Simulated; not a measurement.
# BCl₂ (doublet): from Hartree-Fock to the top rungs at distance B1–Cl2 = 2.342 Å, cc-pVDZ

How much of the correlation energy of BCl₂ (doublet) does each wave-function method recover here?

Method: cc-pVDZ, core rule «outside noble gas», up to 11 orbitals frozen; program: unnamed code, Gaussian basis.

Plan: UHF; CCSD(T) on ROHF; CCSD(T) on UHF; BCCD(T) on ROHF; CISD; CCSDT(Q) on ROHF; CCSDT(Q) on UHF; CASSCF and MRCISD+Q, 3 electrons in 3 orbitals; CASSCF and NEVPT2, 3 electrons in 3 orbitals; CASSCF and MRCISD+Q, 13 electrons in 10 orbitals; CASSCF and NEVPT2, 13 electrons in 10 orbitals.

36 further runs of the same task are left out: 12 for a known fault of the program, 1 for a mislabelled method, 18 that didn't finish, 5 set aside as unsound or not needed.

## 1. What is computed

The geometry derives from a PBE0/def2-TZVP stationary point (not a proven minimum). One bond is set to the value named and the two fragments are kept rigid.

3 atoms, charge 0, spin multiplicity 2.

Atoms are counted from 1 here; the program's logs count them from 0.

Bond lengths: B1–Cl3 1.720 Å.

Geometry (Å):

```xyz
3

B     0.0000   -0.8078    0.2398
Cl    0.0000    0.2657   -1.8416
Cl    0.0000   -0.0194    1.7685
```

In the tables R marks a restricted open-shell determinant and U an unrestricted one; 'valence' is the active space of 13 electrons in 10 orbitals; 'pair' is the active space of 3 electrons in 3 orbitals; energies count from the table's Hartree-Fock row.

## 2. UHF

The input, in.yaml:

```yaml
crystal:
  periodic: [false, false, false]
  atoms:
    - {symbol: B, position_ang: [0.000000, -0.807799, 0.239843]}
    - {symbol: Cl, position_ang: [0.000000, 0.265725, -1.841626]}
    - {symbol: Cl, position_ang: [0.000000, -0.019395, 1.768489]}
basis:
  gaussian: {orbitals: cc-pVDZ}
magnetization: {spin_polarized: true, initial_magnetization: 1}
hamiltonian: {xc: hf}
output: {orbitals: {seedname: orbitals}}
```

Started as:

```
$ dft run in.yaml --threads 1 --pin off --events-out ev --progress --plain --max-ram 2393MiB
```

The program printed:

```text
Functional definition: HF
  name "HF"
  cite "Fock, Z. Phys. 61, 126 (1930) doi:10.1007/BF01340294"
  parent pbe
  exchange = exact_x
  correlation = 0
522 factors; integrals over basis functions are off by at most 1.1e-3 eV
mean field evaluation 1: about -25675.5853 eV, gradient 1.5e1 eV
mean field evaluation 2: about -25675.6241 eV, gradient 1.5e1 eV
mean field evaluation 4: about -25677.8035 eV, gradient 2.6e0 eV
mean field evaluation 8: about -25678.0206 eV, gradient 2.7e-1 eV
mean field evaluation 16: about -25666.3410 eV, gradient 2.5e1 eV
mean field -25678.02435305 eV, -943.6499897845 hartree, gradient 2.5e-5 eV, S^2 0.809469; 0 other end points of the search recorded, 0 dependent functions left out
reference -25678.02435305 eV, -943.6499897845 hartree; 20, 19 occupied and 30, 31 virtual orbitals, 522 factors
Total energy: -25678.02435305 eV, -943.6499897845 hartree
```

Wall time 0.6 s (1 thread of Arm Neoverse V1, shared host).

From the report: ⟨S²⟩ of the determinant 0.809 (pure doublet: 0.75).

## 3. CCSD(T) on ROHF

Edit in.yaml of step 2 so:

```diff
@@ -8,4 +8,4 @@
   gaussian: {orbitals: cc-pVDZ}
-magnetization: {spin_polarized: true, initial_magnetization: 1}
-hamiltonian: {xc: hf}
-output: {orbitals: {seedname: orbitals}}
+magnetization: {spin_polarized: false, initial_magnetization: 1}
+correlation: {method: ccsd_t, electrons: outside_noble_gas}
+output: {forces: true}
```

The command is unchanged.

The program printed, shortened:

```text
Functional definition: HF
  name "HF"
  cite "Fock, Z. Phys. 61, 126 (1930) doi:10.1007/BF01340294"
  parent pbe
[...]
522 factors; integrals over basis functions are off by at most 1.1e-3 eV
[...]
mean field -25677.89419797 eV, -943.6452066735 hartree, gradient 1.7e-6 eV, S^2 0.750000; 6 other end points of the search recorded, 0 dependent functions left out
[...]
determinant -25677.89419797 eV, -943.6452066735 hartree, with singles and doubles -25687.75809506 eV, -944.0076982055 hartree
determinant -25675.39376686 eV, -943.5533175253 hartree, with singles and doubles -25685.29832592 eV, -943.9173033572 hartree
determinant -25675.38057999 eV, -943.5528329168 hartree, with singles and doubles -25685.29995413 eV, -943.9173631928 hartree
determinant -25674.88958071 eV, -943.5347890257 hartree, with singles and doubles -25685.20580179 eV, -943.9139031580 hartree
11 core orbitals not correlated: weight in the atoms' cores, before any rotation towards them, 1.000 or more for the frozen orbitals, at most 0.000 for the correlated occupied ones
reference -25677.89419797 eV, -943.6452066735 hartree; 9, 8 occupied and 30, 31 virtual orbitals, 522 factors
second order -8.96680320 eV of doubles, -0.04257050 eV of singles
cycle   1  -9.86681056 eV  change   -2.9e-3 eV  update   3.4e-3
[...]
cycle  12  -9.87126877 eV  change   -1.8e-8 eV  update   1.0e-6
perturbative correction -0.32601383 eV, -0.0119807875 hartree
[...]
Total energy: -25688.09148057 eV, -944.0199498971 hartree
Atom 0 at     0.000000    -0.807799     0.239843 Å, force     0.000000     1.370634    -2.557266 eV/Å
Atom 1 at     0.000000     0.265725    -1.841626 Å, force    -0.000000    -1.365443     2.869081 eV/Å
Atom 2 at     0.000000    -0.019395     1.768489 Å, force     0.000000    -0.005191    -0.311815 eV/Å
Dipole moment:    -0.000000    -0.102897     0.627168 e Å
```

Wall time 12 s (1 thread of Arm Neoverse V1, shared host).

From the report: correlation -10.1973 eV; T1 0.029; largest double amplitude 0.07.

## 4. CCSD(T) on UHF

Edit in.yaml of step 3 so:

```diff
@@ -8,3 +8,3 @@
   gaussian: {orbitals: cc-pVDZ}
-magnetization: {spin_polarized: false, initial_magnetization: 1}
+magnetization: {spin_polarized: true, initial_magnetization: 1}
 correlation: {method: ccsd_t, electrons: outside_noble_gas}
```

Same command.

The program printed, shortened:

```text
Functional definition: HF
  name "HF"
  cite "Fock, Z. Phys. 61, 126 (1930) doi:10.1007/BF01340294"
  parent pbe
[...]
522 factors; integrals over basis functions are off by at most 1.1e-3 eV
[...]
mean field -25678.02435305 eV, -943.6499897845 hartree, gradient 4.1e-6 eV, S^2 0.809470; 9 other end points of the search recorded, 0 dependent functions left out
determinant -25678.02435305 eV, -943.6499897845 hartree, with singles and doubles -25687.77810483 eV, -944.0084335512 hartree
determinant -25675.69645829 eV, -943.5644412302 hartree, with singles and doubles -25685.16563092 eV, -943.9124269059 hartree
determinant -25675.52180741 eV, -943.5580229285 hartree, with singles and doubles -25685.29203274 eV, -943.9170720871 hartree
determinant -25675.49302683 eV, -943.5569652617 hartree, with singles and doubles -25685.29602806 eV, -943.9172189124 hartree
[...]
11 core orbitals not correlated: weight in the atoms' cores, before any rotation towards them, 1.000 or more for the frozen orbitals, at most 0.000 for the correlated occupied ones
reference -25678.02435305 eV, -943.6499897845 hartree; 9, 8 occupied and 30, 31 virtual orbitals, 522 factors
second order -8.83440684 eV of doubles, -0.00000000 eV of singles
cycle   1  -9.75497263 eV  change   -1.2e-3 eV  update   1.8e-3
[...]
cycle  12  -9.75641945 eV  change    2.0e-7 eV  update   5.6e-7
perturbative correction -0.30912523 eV, -0.0113601426 hartree
[...]
Total energy: -25688.08989773 eV, -944.0198917287 hartree
Atom 0 at     0.000000    -0.807799     0.239843 Å, force     0.000000     1.380652    -2.572418 eV/Å
Atom 1 at     0.000000     0.265725    -1.841626 Å, force    -0.000000    -1.374470     2.887765 eV/Å
Atom 2 at     0.000000    -0.019395     1.768489 Å, force     0.000000    -0.006182    -0.315347 eV/Å
Dipole moment:    -0.000000    -0.104536     0.629718 e Å
```

Wall time 16 s (1 thread of Arm Neoverse V1, shared host).

From the report: ⟨S²⟩ of the determinant 0.809 (pure doublet: 0.75); correlation -10.0655 eV; T1 0.024; largest double amplitude 0.06.

## 5. BCCD(T) on ROHF

Edit in.yaml of step 4 so:

```diff
@@ -8,4 +8,3 @@
   gaussian: {orbitals: cc-pVDZ}
-magnetization: {spin_polarized: true, initial_magnetization: 1}
-correlation: {method: ccsd_t, electrons: outside_noble_gas}
-output: {forces: true}
+magnetization: {spin_polarized: false, initial_magnetization: 1}
+correlation: {method: bccd_t, electrons: outside_noble_gas}
```

Same command.

The program printed, shortened:

```text
Functional definition: HF
  name "HF"
  cite "Fock, Z. Phys. 61, 126 (1930) doi:10.1007/BF01340294"
  parent pbe
[...]
522 factors; integrals over basis functions are off by at most 1.1e-3 eV
[...]
mean field -25677.89419797 eV, -943.6452066735 hartree, gradient 1.7e-6 eV, S^2 0.750000; 6 other end points of the search recorded, 0 dependent functions left out
[...]
determinant -25677.89419797 eV, -943.6452066735 hartree, with singles and doubles -25687.75809506 eV, -944.0076982055 hartree
determinant -25675.39376686 eV, -943.5533175253 hartree, with singles and doubles -25685.29832592 eV, -943.9173033572 hartree
determinant -25675.38057999 eV, -943.5528329168 hartree, with singles and doubles -25685.29995413 eV, -943.9173631928 hartree
determinant -25674.88958071 eV, -943.5347890257 hartree, with singles and doubles -25685.20580179 eV, -943.9139031580 hartree
11 core orbitals not correlated: weight in the atoms' cores, before any rotation towards them, 1.000 or more for the frozen orbitals, at most 0.000 for the correlated occupied ones
reference -25677.89419797 eV, -943.6452066735 hartree; 9, 8 occupied and 30, 31 virtual orbitals, 522 factors
second order -8.96680320 eV of doubles, -0.04257050 eV of singles
cycle   1  -9.84842749 eV  change    1.5e-2 eV  update   2.3e-2
[...]
cycle  11  -9.85048094 eV  change   -1.4e-5 eV  update   2.0e-5
perturbative correction -0.34780211 eV, -0.0127814917 hartree
Total energy: -25688.09248101 eV, -944.0199866628 hartree
```

It took 8 s on 1 thread of Arm Neoverse V1, shared host.

From the report: correlation -10.1983 eV; largest double amplitude 0.06.

## 6. CISD

Edit in.yaml of step 5 so:

```diff
@@ -9,2 +9,2 @@
 magnetization: {spin_polarized: false, initial_magnetization: 1}
-correlation: {method: bccd_t, electrons: outside_noble_gas}
+correlation: {active_space: {ras: {orbitals: [8, 1, 30], electrons: 17, max_holes: 2, max_particles: 2}, fixed_orbitals: true}}
```

The command is unchanged.

The program printed:

```text
Functional definition: HF
  name "HF"
  cite "Fock, Z. Phys. 61, 126 (1930) doi:10.1007/BF01340294"
  parent pbe
  exchange = exact_x
  correlation = 0
522 factors; integrals over basis functions are off by at most 1.1e-3 eV
mean field evaluation 1: about -25675.5758 eV, gradient 1.9e1 eV
mean field evaluation 2: about -25675.6138 eV, gradient 1.9e1 eV
mean field evaluation 4: about -25677.6905 eV, gradient 2.3e0 eV
mean field evaluation 8: about -25677.8781 eV, gradient 6.9e-1 eV
mean field evaluation 16: about -25677.8942 eV, gradient 1.7e-6 eV
mean field evaluation 32: about -25675.3938 eV, gradient 1.8e-3 eV
mean field -25677.89419797 eV, -943.6452066735 hartree, gradient 1.7e-6 eV, S^2 0.750000; 4 other end points of the search recorded, 0 dependent functions left out
reference -25677.89419797 eV, -943.6452066735 hartree; 20, 19 occupied and 30, 31 virtual orbitals, 522 factors
state -25686.67509438 eV, -943.9678986647 hartree
Total energy: -25686.67509438 eV, -943.9678986647 hartree
```

Run time: 8 s. Hardware: 1 thread of Arm Neoverse V1, shared host.

From the report: 76,457 determinants.

## 7. CCSDT(Q) on ROHF

Edit in.yaml of step 6 so:

```diff
@@ -9,2 +9,2 @@
 magnetization: {spin_polarized: false, initial_magnetization: 1}
-correlation: {active_space: {ras: {orbitals: [8, 1, 30], electrons: 17, max_holes: 2, max_particles: 2}, fixed_orbitals: true}}
+correlation: {method: ccsdt_q, electrons: outside_noble_gas}
```

Same command.

The program printed, shortened:

```text
Functional definition: HF
  name "HF"
  cite "Fock, Z. Phys. 61, 126 (1930) doi:10.1007/BF01340294"
  parent pbe
[...]
948 factors; integrals over basis functions are off by at most 2.0e-7 eV
[...]
mean field -25677.89426067 eV, -943.6452089779 hartree, gradient 1.1e-6 eV, S^2 0.750000; 6 other end points of the search recorded, 0 dependent functions left out
[...]
determinant -25677.89426067 eV, -943.6452089779 hartree, with singles and doubles -25687.75818559 eV, -944.0077015324 hartree
determinant -25675.39381936 eV, -943.5533194544 hartree, with singles and doubles -25685.29840914 eV, -943.9173064153 hartree
determinant -25675.38062941 eV, -943.5528347328 hartree, with singles and doubles -25685.30003403 eV, -943.9173661291 hartree
determinant -25674.88966750 eV, -943.5347922153 hartree, with singles and doubles -25685.20591561 eV, -943.9139073407 hartree
11 core orbitals not correlated: weight in the atoms' cores, before any rotation towards them, 1.000 or more for the frozen orbitals, at most 0.000 for the correlated occupied ones
reference -25677.89426067 eV, -943.6452089779 hartree; 9, 8 occupied and 30, 31 virtual orbitals, 948 factors
second order -8.96683953 eV of doubles, -0.04257048 eV of singles
cycle   1  -9.51428892 eV  change   -5.0e-1 eV  update   1.1e-1
[...]
cycle  23  -10.23843401 eV  change   -5.8e-7 eV  update   1.2e-6
perturbative correction -0.02357994 eV, -0.0008665470 hartree
Total energy: -25688.15627463 eV, -944.0223310348 hartree
```

Run time: 99 s. Hardware: 1 thread of Arm Neoverse V1, shared host; peak memory 1.1 GiB.

From the report: correlation -10.2620 eV; T1 0.032; largest double amplitude 0.09.

(Continued in part 2 of 2.)
